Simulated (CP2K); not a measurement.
**PBE/DZVP-MOLOPT-SR-GTH (core potential) run of CHFO (formyl fluoride)**

Aim: the vertical singlet–triplet gap of CHFO (formyl fluoride) at PBE/DZVP-MOLOPT-SR-GTH (core potential), from 2 runs. 

Program for the calculation: CP2K 2026.2.

**What was measured.**

From NIST CCCBDB, for the gas: dipole moment 2.02 D.

The runs below are set against these values where they give the same quantity.

**1. The molecule**

CHFO: 4 atoms, total charge 0, spin state singlet. SMILES: `O=CF`. The shape is that of a PBE0-D4/def2-TZVP optimisation.

Bond lengths: O1–C2 1.174 Å, C2–F3 1.336 Å, C2–H4 1.097 Å. Angles: O1–C2–F3 122.9°, O1–C2–H4 127.8°, F3–C2–H4 109.3°.

**2. The energy at PBE/DZVP-MOLOPT-SR-GTH (core potential)**

Input file calc.inp:

```
&GLOBAL
   PROJECT_NAME calc
   RUN_TYPE ENERGY
   PRINT_LEVEL MEDIUM
&END
&FORCE_EVAL
   METHOD Quickstep
   &DFT
      BASIS_SET_FILE_NAME BASIS_MOLOPT
      POTENTIAL_FILE_NAME GTH_POTENTIALS
      # Quickstep
      &QS
         METHOD GPW
         EPS_DEFAULT 1.0E-10
      &END
      &MGRID
         CUTOFF 400
         REL_CUTOFF 50
         NGRIDS 4
      &END
      &POISSON
         PERIODIC NONE
         POISSON_SOLVER MULTIPOLE
      &END
      &SCF
         SCF_GUESS ATOMIC
         EPS_SCF 1.0E-06
         MAX_SCF 50
         &OT
            MINIMIZER CG
            PRECONDITIONER FULL_ALL
         &END
         &OUTER_SCF
            EPS_SCF 1.0E-06
            MAX_SCF 10
         &END
      &END
      &XC
         &XC_FUNCTIONAL PBE
         &END
      &END
      # extra output
      &PRINT
         &MOMENTS
            PERIODIC F
            REFERENCE COM
            MAX_MOMENT 1
         &END
         &MO_CUBES
            NLUMO 5
            NHOMO -1
            WRITE_CUBE F
         &END
         &HIRSHFELD OFF
         &END
      &END
   &END
   # atoms, cell and kinds
   &SUBSYS
      &CELL
         ABC 8.5 8.9 8.5
         PERIODIC NONE
      &END
      &COORD
         O     -0.889340     0.201180     0.827740
         C     -0.046400     0.067520     0.021620
         F      0.585200    -1.091810    -0.181820
         H      0.350540     0.823120    -0.667550
      &END
      &TOPOLOGY
         &CENTER_COORDINATES
         &END
      &END
      &KIND O
         BASIS_SET DZVP-MOLOPT-SR-GTH-q6
         POTENTIAL GTH-PBE-q6
      &END
      &KIND C
         BASIS_SET DZVP-MOLOPT-SR-GTH-q4
         POTENTIAL GTH-PBE-q4
      &END
      &KIND F
         BASIS_SET DZVP-MOLOPT-SR-GTH-q7
         POTENTIAL GTH-PBE-q7
      &END
      &KIND H
         BASIS_SET DZVP-MOLOPT-SR-GTH-q1
         POTENTIAL GTH-PBE-q1
      &END
   &END
&END
```

The run is started by

```sh
$ OMP_NUM_THREADS=1 cp2k.psmp -i calc.inp -o calc.out
```

Log:

```text
CP2K| version string:                                       CP2K version 2026.2
[...]
 GLOBAL| Method name                                                        CP2K
[...]
 GLOBAL| Run type                                                         ENERGY
[...]
 DFT| Spin restricted Kohn-Sham (RKS) calculation                            RKS
 DFT| Multiplicity                                                             1
[...]
 DFT| Charge                                                                   0
[...]
 FUNCTIONAL| PBE:
 QS| Method:                                                                 GPW
[...]
 QS| Density cutoff [a.u.]:                                                200.0
[...]
 QS| Relative density cutoff [a.u.]:                                        25.0
[...]
                             - Atoms:                                          4
[...]
                             - Spherical basis functions:                     44
[...]
 Number of electrons:                                                         18
[...]
     1 OT CG       0.15E+00    0.6     0.25241943       -45.1698300832 -4.52E+01
[...]
    20 OT CG       0.94E-01    0.6     0.00000086       -46.5431374121 -2.32E-11
  *** SCF run converged in    20 steps ***
[...]
  Overlap energy of the core charge distribution:               0.00000142994152
  Self energy of the core charge distribution:               -120.58412168699631
  Core Hamiltonian energy:                                     34.66224517459730
  Hartree energy:                                              49.60909463121143
  Exchange-correlation energy:                                -10.23035696086471
  Total energy:                                               -46.54313741211077
[...]
                     Mulliken Population Analysis
 #  Atom  Element  Kind  Atomic population                           Net charge
       1     O        1          6.234588                             -0.234588
       2     C        2          3.712501                              0.287499
       3     F        3          7.127390                             -0.127390
       4     H        4          0.925522                              0.074478
 # Total charge                             18.000000                  0.000000
[...]
  Dipole moment [Debye]
    X=  0.1050426E+01 Y=  0.8657906E+00 Z= -0.1395225E+01  Total=      1.9492668
[...]
 HOMO - LUMO gap [eV] :    5.683280
 ENERGY| Total FORCE_EVAL ( QS ) energy [hartree]            -46.543137412110767
[...]
```

Wall time 21 s (1 thread of Arm Neoverse V2, shared host); peak memory 0.57 GiB.

**3. The triplet**

Input file run.inp:

```
&GLOBAL
   PROJECT_NAME run
   RUN_TYPE ENERGY
   PRINT_LEVEL MEDIUM
&END GLOBAL

&FORCE_EVAL
   METHOD Quickstep
   &DFT
      BASIS_SET_FILE_NAME BASIS_MOLOPT
      POTENTIAL_FILE_NAME GTH_POTENTIALS
      CHARGE 0
      MULTIPLICITY 3
      LSD T
      ! Quickstep
      &QS
         METHOD GPW
         EPS_DEFAULT 1.0E-10
      &END QS
      &MGRID
         CUTOFF 400
         REL_CUTOFF 50
         NGRIDS 4
      &END MGRID
      ! no periodic images
      &POISSON
         PERIODIC NONE
         POISSON_SOLVER MULTIPOLE
      &END POISSON
      ! SCF settings
      &SCF
         SCF_GUESS ATOMIC
         EPS_SCF 1.0E-06
         MAX_SCF 30
         &OT ON
            MINIMIZER DIIS
            PRECONDITIONER FULL_ALL
         &END OT
         &OUTER_SCF
            EPS_SCF 1.0E-06
            MAX_SCF 10
         &END OUTER_SCF
      &END SCF
      ! functional
      &XC
         &XC_FUNCTIONAL PBE
         &END XC_FUNCTIONAL
      &END XC
      &PRINT
         &MOMENTS
            PERIODIC F
            REFERENCE COM
            MAX_MOMENT 1
         &END MOMENTS
         &MO_CUBES
            NLUMO 3
            NHOMO -1
            WRITE_CUBE F
         &END MO_CUBES
         &HIRSHFELD OFF
         &END HIRSHFELD
      &END PRINT
   &END DFT
   &SUBSYS
      ! box in angstrom
      &CELL
         ABC [angstrom] 8.5 8.9 8.5
         PERIODIC NONE
      &END CELL
      &COORD
         O     -0.889340     0.201180     0.827740
         C     -0.046400     0.067520     0.021620
         F      0.585200    -1.091810    -0.181820
         H      0.350540     0.823120    -0.667550
      &END COORD
      &TOPOLOGY
         &CENTER_COORDINATES
         &END CENTER_COORDINATES
      &END TOPOLOGY
      &KIND O
         BASIS_SET DZVP-MOLOPT-SR-GTH-q6
         POTENTIAL GTH-PBE-q6
      &END KIND
      &KIND C
         BASIS_SET DZVP-MOLOPT-SR-GTH-q4
         POTENTIAL GTH-PBE-q4
      &END KIND
      &KIND F
         BASIS_SET DZVP-MOLOPT-SR-GTH-q7
         POTENTIAL GTH-PBE-q7
      &END KIND
      &KIND H
         BASIS_SET DZVP-MOLOPT-SR-GTH-q1
         POTENTIAL GTH-PBE-q1
      &END KIND
   &END SUBSYS
&END FORCE_EVAL
```

The run is started by

```sh
$ OMP_NUM_THREADS=1 cp2k.psmp run.inp > run.out
```

Log:

```text
CP2K| version string:                                       CP2K version 2026.2
[...]
 GLOBAL| Method name                                                        CP2K
[...]
 GLOBAL| Run type                                                         ENERGY
[...]
 DFT| Spin unrestricted (spin-polarized) Kohn-Sham calculation               UKS
 DFT| Multiplicity                                                             3
[...]
 DFT| Charge                                                                   0
[...]
 FUNCTIONAL| PBE:
 QS| Method:                                                                 GPW
[...]
 QS| Density cutoff [a.u.]:                                                200.0
[...]
 QS| Relative density cutoff [a.u.]:                                        25.0
[...]
                             - Atoms:                                          4
[...]
                             - Spherical basis functions:                     44
[...]
 Number of electrons:                                                         10
[...]
     1 OT DIIS     0.15E+00    0.9     0.13274967       -44.6192311566 -4.46E+01
[...]
     6 OT DIIS     0.15E+00    1.0     0.00000088       -46.3477818894 -2.18E-09
  *** SCF run converged in     6 steps ***
[...]
  Overlap energy of the core charge distribution:               0.00000142994152
  Self energy of the core charge distribution:               -120.58412168699631
  Core Hamiltonian energy:                                     34.96756019512978
  Hartree energy:                                              49.53386012482245
  Exchange-correlation energy:                                -10.26508195227072
  Total energy:                                               -46.34778188937328
[...]
                     Mulliken Population Analysis
 #  Atom  Element  Kind  Atomic population (alpha,beta) Net charge  Spin moment
       1     O        1         3.514566     2.557626    -0.072192     0.956939
       2     C        2         2.329391     1.535048     0.135561     0.794344
       3     F        3         3.637715     3.510983    -0.148699     0.126732
       4     H        4         0.518328     0.396343     0.085330     0.121985
 # Total charge and spin       10.000000     8.000000    -0.000000     2.000000
[...]
  Dipole moment [Debye]
    X=  0.2466482E+00 Y=  0.9365042E+00 Z= -0.6045857E+00  Total=      1.1416652
[...]
 HOMO - LUMO gap [eV] :    1.832110
 ENERGY| Total FORCE_EVAL ( QS ) energy [hartree]            -46.347781889373280
[...]
```

Run time: 38 s. Hardware: 1 thread of Arm Neoverse V2, shared host; peak memory 0.71 GiB.

**4. Outcome**

Level: PBE/DZVP-MOLOPT-SR-GTH (core potential).

| quantity | value |
| --- | --- |
| singlet: total energy | -46.54314 Eh |
| singlet: dipole moment | 1.95 D |
| singlet: HOMO energy | -7.76 eV |
| singlet: LUMO energy | -2.07 eV |
| singlet: HOMO–LUMO gap | 5.68 eV |
| triplet: total energy | -46.34778 Eh |
| triplet: dipole moment | 1.14 D |
| triplet: HOMO energy (highest over α and β) | -2.50 eV |
| triplet: ⟨S²⟩ | 2.004 |
| vertical energy of the triplet above the singlet | 5.316 eV |

What this shows: At this shape the triplet lies 5.32 eV (123 kcal/mol) above the singlet. At PBE/DZVP-MOLOPT-SR-GTH: Experiment gives 2.02 D for the dipole moment (NIST CCCBDB), so the computed value is 0.07 D (4 %) too low.
